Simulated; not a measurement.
# SiNH₃: single points with varied inputs, part 2 of 2

Gaussian basis; the settings change from run to run. Earlier steps stand in the parts before.

**7. rPW86-PBE/aug-cc-pVTZ**

Set apart from the defaults: multiplicity 3, coordinates scaled by 0.96.

in.yaml reads:

```yaml
crystal:
  periodic: [false, false, false]
  atoms:
    - {symbol: N, position_ang: [-0.295340, -0.448764, 0.097368]}
    - {symbol: Si, position_ang: [0.071433, 1.111862, 0.436930]}
    - {symbol: H, position_ang: [0.129751, -1.004256, -0.571301]}
    - {symbol: H, position_ang: [-0.993370, -0.921709, 0.572712]}
    - {symbol: H, position_ang: [1.135429, 1.192115, -0.575454]}
basis:
  gaussian: {orbitals: aug-cc-pVTZ}
magnetization: {spin_polarized: true, initial_magnetization: 2}
hamiltonian: {xc: {name: rPW86-PBE}}
output: {forces: true}
```

On the command line:

```bash
$ dft run in.yaml --threads 2 --pin off --events-out ev --progress --plain --max-ram 32768MiB --backend cpu
```

The program printed:

```text
Functional definition: rPW86-PBE
  name "rPW86-PBE"
  cite "Murray, Lee & Langreth, J. Chem. Theory Comput. 5, 2754 (2009) doi:10.1021/ct900365q"
  cite "Perdew, Burke & Ernzerhof, Phys. Rev. Lett. 77, 3865 (1996) doi:10.1103/PhysRevLett.77.3865"
  parent pbe
  exchange = rpw86_x
  correlation = pbe_c
731 factors; their error is unknown
mean field evaluation 1: about -9412.7186 eV, gradient 5.9e1 eV
mean field evaluation 2: about -9346.1933 eV, gradient 1.1e2 eV
mean field evaluation 4: about -9425.4562 eV, gradient 5.3e0 eV
mean field evaluation 8: about -9425.6786 eV, gradient 1.2e-1 eV
mean field evaluation 16: about -9425.6604 eV, gradient 6.3e-5 eV
mean field -9425.66043615 eV, -346.3866320864 hartree, gradient 3.1e-5 eV, S^2 2.002249; 0 other end points of the search recorded, 0 dependent functions left out
the calculation of the forces begins
reference -9425.66058082 eV, -346.3866374028 hartree; 13, 11 occupied and 152, 154 virtual orbitals, 731 factors
Total energy: -9425.66058082 eV, -346.3866374028 hartree
Atom 0 at    -0.295340    -0.448764     0.097368 Å, force    -1.328012    -1.250519     0.747798 eV/Å
Atom 1 at     0.071433     1.111862     0.436930 Å, force     1.147644     2.499468    -0.008417 eV/Å
Atom 2 at     0.129751    -1.004256    -0.571301 Å, force     1.102034    -1.047677    -1.557344 eV/Å
Atom 3 at    -0.993370    -0.921709     0.572712 Å, force    -1.600765    -1.346702     0.972493 eV/Å
Atom 4 at     1.135429     1.192115    -0.575454 Å, force     0.679099     1.145430    -0.154530 eV/Å
Dipole moment:    -0.136889    -0.332969    -0.014736 e Å
```

It took 13 s on 2 threads of AMD EPYC 7R13, shared host; peak memory 0.28 GiB.

Largest force 2.750 eV/Å, dipole 1.73 D, ⟨S²⟩ 2.002.

**8. CCSD(T)/def2-TZVP**

Options: unrestricted orbitals, correlated electrons set to all, 1 DIIS vectors.

in.yaml reads:

```yaml
crystal:
  periodic: [false, false, false]
  atoms:
    - {symbol: N, position_ang: [-0.307646, -0.467463, 0.101425]}
    - {symbol: Si, position_ang: [0.074409, 1.158190, 0.455136]}
    - {symbol: H, position_ang: [0.135157, -1.046100, -0.595106]}
    - {symbol: H, position_ang: [-1.034760, -0.960114, 0.596575]}
    - {symbol: H, position_ang: [1.182739, 1.241786, -0.599431]}
basis:
  gaussian: {orbitals: def2-TZVP}
magnetization: {spin_polarized: true, initial_magnetization: 0}
hamiltonian: {xc: {name: HF}}
correlation: {method: ccsd_t, electrons: all, diis_vectors: 1}
```

The command is unchanged.

The program printed:

```text
Functional definition: HF
  name "HF"
  cite "Fock, Z. Phys. 61, 126 (1930) doi:10.1007/BF01340294"
  parent pbe
  exchange = exact_x
  correlation = 0
567 factors; integrals over basis functions are off by at most 1.0e-3 eV
mean field evaluation 1: about -9389.5753 eV, gradient 2.3e1 eV
mean field evaluation 2: about -9389.5809 eV, gradient 2.3e1 eV
mean field evaluation 4: about -9391.8182 eV, gradient 1.8e0 eV
mean field evaluation 8: about -9391.8459 eV, gradient 7.0e-4 eV
mean field evaluation 16: about -9391.8286 eV, gradient 5.1e-1 eV
mean field evaluation 32: about -9391.8459 eV, gradient 2.4e-8 eV
mean field evaluation 64: about -9391.8447 eV, gradient 5.7e-2 eV
mean field evaluation 96: about -9389.1983 eV, gradient 1.3e-2 eV
mean field evaluation 128: about -9386.5024 eV, gradient 3.7e-1 eV
mean field evaluation 160: about -9389.1983 eV, gradient 4.0e-4 eV
mean field -9391.84591200 eV, -345.1439712443 hartree, gradient 7.7e-8 eV, S^2 0.008369; 5 other end points of the search recorded, 0 dependent functions left out
determinant -9391.84591200 eV, -345.1439712443 hartree, with singles and doubles -9404.51980643 eV, -345.6097282740 hartree
determinant -9389.19830036 eV, -345.0466733111 hartree, with singles and doubles -9401.57099406 eV, -345.5013614179 hartree
determinant -9391.84587521 eV, -345.1439698922 hartree, with singles and doubles -9404.52216449 eV, -345.6098149309 hartree
determinant -9391.84591200 eV, -345.1439712443 hartree, with singles and doubles -9404.47305894 eV, -345.6080103351 hartree
determinant -9391.84587521 eV, -345.1439698922 hartree, with singles and doubles -9404.47334571 eV, -345.6080208737 hartree
reference -9391.84587521 eV, -345.1439698922 hartree; 12, 12 occupied and 74, 74 virtual orbitals, 567 factors
second order -11.87761795 eV of doubles, -0.00000000 eV of singles
cycle   1  -12.62747090 eV  change   -4.1e-7 eV  update   2.9e-6
perturbative correction -0.38959753 eV, -0.0143174453 hartree
Total energy: -9404.86294365 eV, -345.6223383339 hartree
```

It took 52 s on 2 threads of AMD EPYC 7R13, shared host; peak memory 0.65 GiB.

⟨S²⟩ 0.000, T1 0.011.

**9. CCSD/cc-pVDZ**

This run has atoms shaken by 0.15 Å.

in.yaml reads:

```yaml
crystal:
  periodic: [false, false, false]
  atoms:
    - {symbol: N, position_ang: [-0.372425, -0.225057, 0.025626]}
    - {symbol: Si, position_ang: [0.220546, 1.047370, 0.700657]}
    - {symbol: H, position_ang: [0.067715, -1.056512, -0.496401]}
    - {symbol: H, position_ang: [-1.008609, -0.744180, 0.338592]}
    - {symbol: H, position_ang: [1.100765, 1.204774, -0.896151]}
basis:
  gaussian: {orbitals: cc-pVDZ}
hamiltonian: {xc: {name: HF}}
correlation: {method: ccsd}
```

Same command.

The program printed:

```text
Functional definition: HF
  name "HF"
  cite "Fock, Z. Phys. 61, 126 (1930) doi:10.1007/BF01340294"
  parent pbe
  exchange = exact_x
  correlation = 0
450 factors; integrals over basis functions are off by at most 1.2e-3 eV
mean field evaluation 1: about -9386.4461 eV, gradient 3.0e1 eV
mean field evaluation 2: about -9386.4484 eV, gradient 3.0e1 eV
mean field evaluation 4: about -9388.4935 eV, gradient 2.1e0 eV
mean field evaluation 8: about -9388.5167 eV, gradient 2.3e-4 eV
mean field evaluation 16: about -9388.5137 eV, gradient 1.1e-1 eV
mean field -9388.51669857 eV, -345.0216249071 hartree, gradient 1.1e-6 eV, S^2 0.000000; 0 other end points of the search recorded, 0 dependent functions left out
6 core orbitals not correlated: weight in the atoms' cores, before any rotation towards them, 1.000 or more for the frozen orbitals, at most 0.000 for the correlated occupied ones
reference -9388.51669857 eV, -345.0216249071 hartree; 6, 6 occupied and 35, 35 virtual orbitals, 450 factors
second order -7.06752135 eV of doubles, -0.00000000 eV of singles
cycle   1  -7.57870046 eV  change   -5.1e-1 eV  update   7.9e-2
cycle   2  -7.86909198 eV  change   -2.9e-1 eV  update   3.0e-2
cycle   3  -7.92310872 eV  change   -5.4e-2 eV  update   1.4e-2
cycle   4  -7.91762358 eV  change    5.5e-3 eV  update   5.4e-3
cycle   5  -7.91905147 eV  change   -1.4e-3 eV  update   2.3e-3
cycle   6  -7.91890278 eV  change    1.5e-4 eV  update   9.9e-4
cycle   7  -7.91883884 eV  change    6.4e-5 eV  update   4.0e-4
cycle   8  -7.91900484 eV  change   -1.7e-4 eV  update   1.5e-4
cycle   9  -7.91899064 eV  change    1.4e-5 eV  update   5.6e-5
cycle  10  -7.91898647 eV  change    4.2e-6 eV  update   1.8e-5
cycle  11  -7.91898551 eV  change    9.6e-7 eV  update   6.2e-6
Total energy: -9396.43568407 eV, -345.3126422569 hartree
```

Wall time 0.61 s (2 threads of AMD EPYC 7R13, shared host).

T1 0.018.

**10. SVWN5/def2-TZVP**

Set apart from the defaults: relativity set to none.

in.yaml reads:

```yaml
crystal:
  periodic: [false, false, false]
  atoms:
    - {symbol: N, position_ang: [-0.307646, -0.467463, 0.101425]}
    - {symbol: Si, position_ang: [0.074409, 1.158190, 0.455136]}
    - {symbol: H, position_ang: [0.135157, -1.046100, -0.595106]}
    - {symbol: H, position_ang: [-1.034760, -0.960114, 0.596575]}
    - {symbol: H, position_ang: [1.182739, 1.241786, -0.599431]}
basis:
  gaussian: {orbitals: def2-TZVP}
hamiltonian: {xc: {name: SVWN5}, pseudopotentials: {relativity: none}}
```

The command is unchanged.

The program printed:

```text
Functional definition: SVWN5
  name "SVWN5"
  cite "Dirac, Proc. Camb. Phil. Soc. 26, 376 (1930) doi:10.1017/S0305004100016108"
  cite "Slater, Phys. Rev. 81, 385 (1951) doi:10.1103/PhysRev.81.385"
  cite "Vosko, Wilk & Nusair, Can. J. Phys. 58, 1200 (1980) doi:10.1139/p80-159"
  exchange = slater_x
  correlation = vwn5_c
539 factors; their error is unknown
mean field evaluation 1: about -9362.4424 eV, gradient 7.3e1 eV
mean field evaluation 2: about -9308.5329 eV, gradient 1.4e2 eV
mean field evaluation 4: about -9372.3620 eV, gradient 9.5e0 eV
mean field evaluation 8: about -9372.6827 eV, gradient 1.7e-1 eV
mean field evaluation 16: about -9372.6716 eV, gradient 6.7e-5 eV
mean field -9372.67159310 eV, -344.4393280214 hartree, gradient 6.7e-5 eV, S^2 0.000000; 0 other end points of the search recorded, 0 dependent functions left out
reference -9372.67162287 eV, -344.4393291153 hartree; 12, 12 occupied and 74, 74 virtual orbitals, 539 factors
Total energy: -9372.67162287 eV, -344.4393291153 hartree
```

It took 0.77 s on 2 threads of AMD EPYC 7R13, shared host.

**11. The runs in one table**

| level | charge | multiplicity | geometry | functions | energy (eV) | time |
| --- | --- | --- | --- | --- | --- | --- |
| wB97X-V/def2-mTZVPP | 0 | 1 | relaxed | 66 | -9414.772 | 3.5 s |
| revPBE0/aug-cc-pVDZ | 0 | 1 | shaken | 77 | -9413.272 | 0.91 s |
| BHLYP/STO-3G | 0 | 1 | shaken | 17 | -9296.431 | 0.35 s |
| wB97M-V/def2-TZVPD | 0 | 1 | relaxed | 107 | -9415.637 | 4.1 s |
| B97M-V/def2-TZVPP | 0 | 3 | shaken | 115 | -9411.028 | 4.8 s |
| rPW86-PBE/aug-cc-pVTZ | 0 | 3 | scaled | 165 | -9425.661 | 13 s |
| CCSD(T)/def2-TZVP | 0 | 1 | relaxed | 86 | -9404.863 | 52 s |
| CCSD/cc-pVDZ | 0 | 1 | shaken | 47 | -9396.436 | 0.61 s |
| SVWN5/def2-TZVP | 0 | 1 | relaxed | 86 | -9372.672 | 0.77 s |

**12. Results**

What follows sums up all 2 parts.

```
                                         quantity                    value
                                             runs                        9
                                         quickest     BHLYP/STO-3G, 0.35 s
                                          slowest  CCSD(T)/def2-TZVP, 52 s
spread of total energies, same state and geometry                  43.0 eV
                  dipole, same state and geometry           1.89 to 2.08 D
```

In words: CCSD(T)/def2-TZVP took 147 times as long as BHLYP/STO-3G. The jobs differ in tasks and options as well as level. Total energies at one charge and spin differ by 43 eV between levels, so only differences within one level mean anything. At the PBE0-D4/def2-TZVP geometry and in the same state, runs without warnings or point charges leave forces up to 0.22 eV/Å (wB97X-V/def2-mTZVPP), against 43.2 eV/Å where the atoms were moved.
